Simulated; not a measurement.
# CH4S (triplet): one geometry, many settings at distance C1–H5 along a hydrogen transfer = 1.396 Å

What do other methods and options give for CH4S (triplet) at this geometry, and how long do they take?

Method: the settings change from run to run; program: unnamed code, Gaussian basis.

5 further runs of the same task are left out: 1 for a mislabelled method, 2 that didn't finish, 2 set aside as unsound or not needed.

**1. The geometry**

The geometry derives from fragments relaxed apart (PBE0/def2-TZVP) and kept rigid, so it is no stationary point. A hydrogen atom is moved between rigid fragments.

6 atoms, charge 0, spin multiplicity 3.

Atoms are counted from 1 here; the program's logs count them from 0.

Bond lengths: C1–H2 1.090 Å, C1–H3 1.090 Å, C1–H4 1.090 Å. Angles: H2–C1–H3 109.5°, H2–C1–H4 109.5°, H3–C1–H4 109.5°.

**2. BCCD on UHF/6-31G***

in.yaml

```yaml
crystal:
  periodic: [false, false, false]
  atoms:
    - {symbol: C, position_ang: [-2.129313, 0.000000, 0.000000]}
    - {symbol: H, position_ang: [-2.492519, 1.027301, 0.000000]}
    - {symbol: H, position_ang: [-2.492519, -0.513650, 0.889668]}
    - {symbol: H, position_ang: [-2.492519, -0.513650, -0.889669]}
    - {symbol: H, position_ang: [-0.733313, 0.000000, 0.000000]}
    - {symbol: S, position_ang: [1.055687, 0.000000, 0.000000]}
basis:
  gaussian: {orbitals: "6-31G*"}
magnetization: {spin_polarized: true, initial_magnetization: 2}
correlation: {method: bccd, electrons: valence}
```

The run is started by

```sh
$ dft run in.yaml --threads 1 --pin off --events-out ev --progress --plain --max-ram 2393MiB
```

The program printed, cut to the lines that bear on the results:

```text
Functional definition: HF
  name "HF"
  cite "Fock, Z. Phys. 61, 126 (1930) doi:10.1007/BF01340294"
  parent pbe
[...]
436 factors; integrals over basis functions are off by at most 9.4e-4 eV
[...]
mean field -11908.12026044 eV, -437.6153479575 hartree, gradient 1.3e-6 eV, S^2 2.048671; 10 other end points of the search recorded, 0 dependent functions left out
determinant -11908.12026044 eV, -437.6153479575 hartree, with singles and doubles -11915.26550259 eV, -437.8779307632 hartree
determinant -11907.44625159 eV, -437.5905785891 hartree, with singles and doubles -11914.59339999 eV, -437.8532314482 hartree
6 core orbitals not correlated: weight in the atoms' cores, before any rotation towards them, 1.000 or more for the frozen orbitals, at most 0.000 for the correlated occupied ones
reference -11908.12026044 eV, -437.6153479575 hartree; 8, 6 occupied and 28, 30 virtual orbitals, 436 factors
second order -6.04547481 eV of doubles, -0.00000000 eV of singles
cycle   1  -7.13676919 eV  change    8.5e-3 eV  update   6.9e-3
[...]
cycle   9  -7.13305047 eV  change    8.4e-6 eV  update   4.1e-6
Total energy: -11915.25331092 eV, -437.8774827274 hartree
```

Wall time 2 s (1 thread of Arm Neoverse V2, shared host).

From the report: ⟨S²⟩ of the determinant 2.049 (pure triplet: 2.00); correlation -7.1331 eV; largest double amplitude 0.06.

**3. MP2 on UHF/cc-pVDZ**

Edit in.yaml of step 2 so:

```diff
@@ -10,4 +10,6 @@
 basis:
-  gaussian: {orbitals: "6-31G*"}
+  gaussian: {orbitals: cc-pVDZ}
 magnetization: {spin_polarized: true, initial_magnetization: 2}
-correlation: {method: bccd, electrons: valence}
+correlation: {method: mp2, electrons: outside_noble_gas}
+accuracy: high
+output: {forces: true}
```

Same command.

The program printed, cut to the lines that bear on the results:

```text
Functional definition: HF
  name "HF"
  cite "Fock, Z. Phys. 61, 126 (1930) doi:10.1007/BF01340294"
  parent pbe
[...]
1139 factors; integrals over basis functions are off by at most 3.9e-9 eV
[...]
mean field -11908.85580705 eV, -437.6423787966 hartree, gradient 5.3e-8 eV, S^2 2.048978; 8 other end points of the search recorded, 0 dependent functions left out
6 core orbitals not correlated: weight in the atoms' cores, before any rotation towards them, 1.000 or more for the frozen orbitals, at most 0.000 for the correlated occupied ones
reference -11908.85580705 eV, -437.6423787966 hartree; 8, 6 occupied and 38, 40 virtual orbitals, 1139 factors
second order -6.93406283 eV of doubles, -0.00000000 eV of singles
[...]
Total energy: -11915.78986988 eV, -437.8972009055 hartree
Atom 0 at    -2.129313     0.000000     0.000000 Å, force     3.076899    -0.021415    -0.000000 eV/Å
Atom 1 at    -2.492519     1.027301     0.000000 Å, force     0.212303     0.475647    -0.000000 eV/Å
Atom 2 at    -2.492519    -0.513650     0.889668 Å, force     0.214161    -0.227956     0.412952 eV/Å
Atom 3 at    -2.492519    -0.513650    -0.889669 Å, force     0.214161    -0.227956    -0.412952 eV/Å
Atom 4 at    -0.733313     0.000000     0.000000 Å, force    -4.113391     0.000052     0.000000 eV/Å
Atom 5 at     1.055687     0.000000     0.000000 Å, force     0.395867     0.001628     0.000000 eV/Å
Dipole moment:    -0.210927    -0.000059     0.000000 e Å
```

Wall time 6.5 s (1 thread of Arm Neoverse V2, shared host).

From the report: ⟨S²⟩ of the determinant 2.049 (pure triplet: 2.00).

**4. BCCD/cc-pVDZ**

Edit in.yaml of step 3 so:

```diff
@@ -11,5 +11,4 @@
   gaussian: {orbitals: cc-pVDZ}
-magnetization: {spin_polarized: true, initial_magnetization: 2}
-correlation: {method: mp2, electrons: outside_noble_gas}
-accuracy: high
-output: {forces: true}
+magnetization: {spin_polarized: false, initial_magnetization: 2}
+hamiltonian: {xc: {name: PBE}, pseudopotentials: {relativity: scalar}}
+correlation: {method: bccd, electrons: outside_noble_gas, diis_vectors: 2}
```

Launched as before.

The program printed, cut to the lines that bear on the results:

```text
Functional definition: PBE
  name "PBE"
  cite "Perdew, Burke & Ernzerhof, Phys. Rev. Lett. 77, 3865 (1996) doi:10.1103/PhysRevLett.77.3865"
  parent pbe
[...]
500 factors; integrals over basis functions are off by at most 1.4e-3 eV
[...]
mean field -11954.64302647 eV, -439.3250280746 hartree, gradient 1.1e-8 eV, S^2 2.000000; 2 other end points of the search recorded, 0 dependent functions left out
[...]
6 core orbitals not correlated: weight in the atoms' cores, before any rotation towards them, 1.000 or more for the frozen orbitals, at most 0.000 for the correlated occupied ones
reference -11934.67619151 eV, -438.5912604240 hartree; 8, 6 occupied and 38, 40 virtual orbitals, 500 factors
second order -7.40414341 eV of doubles, -0.39750426 eV of singles
cycle   1  -8.45779174 eV  change   -6.6e-1 eV  update   6.4e-2
[...]
cycle  13  -8.73410418 eV  change    2.0e-6 eV  update   9.3e-6
Total energy: -11943.41029569 eV, -438.9122328323 hartree
Relativity: scalar
```

It took 45 s on 1 thread of Arm Neoverse V2, shared host.

From the report: correlation -8.7341 eV; largest double amplitude 0.07.

**5. BCCD(T)/6-31G**

Edit in.yaml of step 4 so:

```diff
@@ -10,5 +10,5 @@
 basis:
-  gaussian: {orbitals: cc-pVDZ}
+  gaussian: {orbitals: 6-31G}
 magnetization: {spin_polarized: false, initial_magnetization: 2}
-hamiltonian: {xc: {name: PBE}, pseudopotentials: {relativity: scalar}}
-correlation: {method: bccd, electrons: outside_noble_gas, diis_vectors: 2}
+hamiltonian: {xc: {name: r2SCAN}}
+correlation: {method: bccd_t, electrons: valence}
```

Launched as before.

The program printed, cut to the lines that bear on the results:

```text
Functional definition: r2SCAN
  name "r2SCAN"
  cite "Furness, Kaplan, Ning, Perdew & Sun, J. Phys. Chem. Lett. 11, 8208 (2020) doi:10.1021/acs.jpclett.0c02405"
  cite "Furness, Kaplan, Ning, Perdew & Sun, J. Phys. Chem. Lett. 11, 9248 (2020) doi:10.1021/acs.jpclett.0c03077"
  parent r2scan
[...]
395 factors; integrals over basis functions are off by at most 2.5e-4 eV
[...]
mean field -11932.01325852 eV, -438.4933994417 hartree, gradient 2.2e-10 eV, S^2 2.000000; 13 other end points of the search recorded, 0 dependent functions left out
[...]
6 core orbitals not correlated: weight in the atoms' cores, before any rotation towards them, 1.000 or more for the frozen orbitals, at most 0.000 for the correlated occupied ones
reference -11907.10259897 eV, -437.5779495880 hartree; 8, 6 occupied and 16, 18 virtual orbitals, 395 factors
second order -3.62823740 eV of doubles, -0.23410796 eV of singles
cycle   1  -4.31503984 eV  change   -4.5e-1 eV  update   6.1e-2
[...]
cycle  10  -4.54967779 eV  change    7.2e-6 eV  update   8.8e-6
perturbative correction -0.07678115 eV, -0.0028216553 hartree
Total energy: -11911.72905791 eV, -437.7479688182 hartree
```

It took 38 s on 1 thread of Arm Neoverse V2, shared host.

From the report: correlation -4.6265 eV; largest double amplitude 0.07.

**6. All runs side by side**

Where basis and cores are those of an earlier UCCSDT(Q)/cc-pVDZ run (-11917.1965 eV), and the state is the same kind, the miss against it is given.

| level | correlated | functions | energy (eV) | from UCCSDT(Q) (meV) | time |
| --- | --- | --- | --- | --- | --- |
| BCCD on UHF/6-31G* | valence | 42 | -11915.2533 |  | 2 s |
| MP2 on UHF/cc-pVDZ | outside noble gas | 52 | -11915.7899 | 1406.7 | 6.5 s |
| BCCD/cc-pVDZ (on PBE orbitals, relativity set) | outside noble gas | 52 | -11943.4103 |  | 45 s |
| BCCD(T)/6-31G (on r2SCAN orbitals) | valence | 30 | -11911.7291 |  | 38 s |

**7. Outcome**

| quantity | value |
| --- | --- |
| runs | 4 |
| quickest | BCCD on UHF/6-31G*, 2 s |
| slowest | BCCD/cc-pVDZ (on PBE orbitals, relativity set), 45 s |

**Reading.** Total energies in different bases, with other cores or another treatment of relativity can't be set against each other. BCCD/cc-pVDZ (on PBE orbitals, relativity set) took 22 times as long as BCCD on UHF/6-31G*; the jobs differ in more than the method.
